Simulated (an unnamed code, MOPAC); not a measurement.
## Band gap of wurtzite ZnS (high-temperature phase): levels of theory against measurement

Reference value: 3.91 eV (measured, temperature not stated, not corrected to a static lattice; as tabulated in Aras and Kılıç (2014), arXiv:1312.4272).

```json
[
 {"level (code)": "PM3 semi-empirical Hartree-Fock (MOPAC)", "value (eV)": "5.92", "cell (Å³/atom)": "19.60"},
 {"level (code)": "LDA (unnamed code)", "value (eV)": "1.96 (direct)", "cell (Å³/atom)": "19.60"},
 {"level (code)": "BLYP (unnamed code)", "value (eV)": "[?]", "cell (Å³/atom)": "19.60"},
 {"level (code)": "PBE (unnamed code)", "value (eV)": "[?]", "cell (Å³/atom)": "19.60"},
 {"level (code)": "RPBE (unnamed code)", "value (eV)": "2.39 (direct)", "cell (Å³/atom)": "19.60"},
 {"level (code)": "PBE-D4 (unnamed code)", "value (eV)": "2.24 (direct)", "cell (Å³/atom)": "19.46"},
 {"level (code)": "PBEsol-D3(BJ) (unnamed code)", "value (eV)": "[?]", "cell (Å³/atom)": "18.69"},
 {"level (code)": "r²SCAN+rVV10 (unnamed code)", "value (eV)": "[?]", "cell (Å³/atom)": "19.36"},
 {"level (code)": "dielectric-dependent PBE hybrid (unnamed code)", "value (eV)": "3.49 (direct)", "cell (Å³/atom)": "19.60"},
 {"level (code)": "r²SCAN0 (unnamed code)", "value (eV)": "4.46 (direct)", "cell (Å³/atom)": "19.60"},
 {"level (code)": "r²SCANh (unnamed code)", "value (eV)": "3.44 (direct)", "cell (Å³/atom)": "19.60"},
 {"level (code)": "Hartree–Fock (unnamed code)", "value (eV)": "10.34 (direct)", "cell (Å³/atom)": "19.60"}
]
```

Problem. Some entries are withheld; supply them.

Solution. 
- BLYP (unnamed code), value (eV): 2.20 (direct)
- PBE (unnamed code), value (eV): 2.22 (direct)
- PBEsol-D3(BJ) (unnamed code), value (eV): 2.28 (direct)
- r²SCAN+rVV10 (unnamed code), value (eV): 2.78 (direct)

Differences against the reference: PM3 semi-empirical Hartree-Fock (MOPAC) +2.01 eV, LDA -1.95 eV, BLYP -1.71 eV, PBE -1.69 eV, RPBE -1.52 eV, PBE-D4 -1.67 eV, PBEsol-D3(BJ) -1.63 eV, r²SCAN+rVV10 -1.13 eV, dielectric-dependent PBE hybrid -0.42 eV, r²SCAN0 +0.55 eV, r²SCANh -0.47 eV, Hartree–Fock +6.43 eV.

Leaving aside PM3 semi-empirical Hartree-Fock (MOPAC) (doubt noted below): Once the reference is moved by up to 0.27 eV (a margin picked here for doubts on the reference and the settings, and for temperature and zero-point motion) and values within 0.03 eV count as equal, the nearest can be dielectric-dependent PBE hybrid (-0.42 eV) or r²SCAN0 (+0.55 eV). Farthest off among them: Hartree–Fock (+6.43 eV).

Semilocal Kohn–Sham gaps run low as a rule, and all computed gaps are for a static lattice, while measured ones hold electron–phonon shifts unless said otherwise.  The dielectric-dependent PBE hybrid took an exact-exchange fraction of 0.171 (1/ε∞ as computed). PM3 semi-empirical Hartree-Fock (MOPAC), dielectric-dependent PBE hybrid, r²SCAN0, r²SCANh, Hartree–Fock: the gap is read on the k mesh or supercell of the run alone and can be too large. PM3 semi-empirical Hartree-Fock (MOPAC): the method was fitted mainly to molecules. PM3 semi-empirical Hartree-Fock (MOPAC): gaps of these semi-empirical methods are Hartree–Fock-like level differences, and their formation enthalpies are fitted 298 K values. Values are at the measured cell; PBE-D4 at the level's own relaxed cell; PBEsol-D3(BJ) at the level's own relaxed cell; r²SCAN+rVV10 at the level's own relaxed cell; r²SCANh at the level's own relaxed cell. Cutoffs and k meshes differ between the levels. The unnamed code's density-functional and Hartree–Fock values are scalar-relativistic unless marked +SOC, with PAW data made under PBE.

Differences are worked out from the printed values.
